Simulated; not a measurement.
With DFT-PBE with PAW potentials, Mg2Si in the fluorite or antifluorite type structure (Fm-3m) relaxes to a = 6.364 Å. Mg has 4 nearest neighbours from 2.76 Å (tetrahedral); Si has 8 nearest neighbours from 2.76 Å (cubic). Against the elements it lies at -0.16 eV/atom, with no fitted shifts.

It is gapped at this level: 0.22 eV (indirect). The valence maximum lies at Γ and the conduction minimum at X (3 equivalent valleys). The screened hybrid HSE06 puts the gap at 0.58 eV. The electron mass is 0.19, 0.19, 0.58 mₑ (principal values).

The bulk modulus is 54.1 GPa. The relaxed-ion elastic constants in GPa are C11 = 116, C12 = 23.1, C44 = 44.8. The elastic constants imply a Debye temperature near 566 K. Perturbation theory gives ε∞ = 15.4. Letting the ions move raises it to ε0 = 23.4. Born charges are Mg +1.86, Si -3.72 e. The phonon dispersion is stable (no imaginary branch). Without the LO–TO term the highest mode at Γ lies at 273 cm^-1. Bader charges are Mg +1.48, Si -2.97 e.

Measured, for comparison: gap (eV) 0.77 [indirect, Γ–X; temperature not stated; as given in Byungki Ryu, Sungjin Park, Eun-Ae Choi et al., Journal of the Korean Physical Society (2019), arXiv:1905.06140] against 0.22; HSE06 0.58; B₀ (GPa) 55.0 [temperature not stated; sources disagree; as given in M. Råsander, M. A. Moram, The Journal of Chemical Physics (2015), arXiv:1505.02379] against 54.1; C11 (GPa) 121 [temperature not stated; as given in M. Råsander, M. A. Moram, The Journal of Chemical Physics (2015), arXiv:1505.02379] against 116. The calculation is for a static lattice.

Symmetry was held in the PBE relaxation. The references are the lowest solids computed at this level, not always the standard phases.

Potentials: the later of the program's two PAW sets.
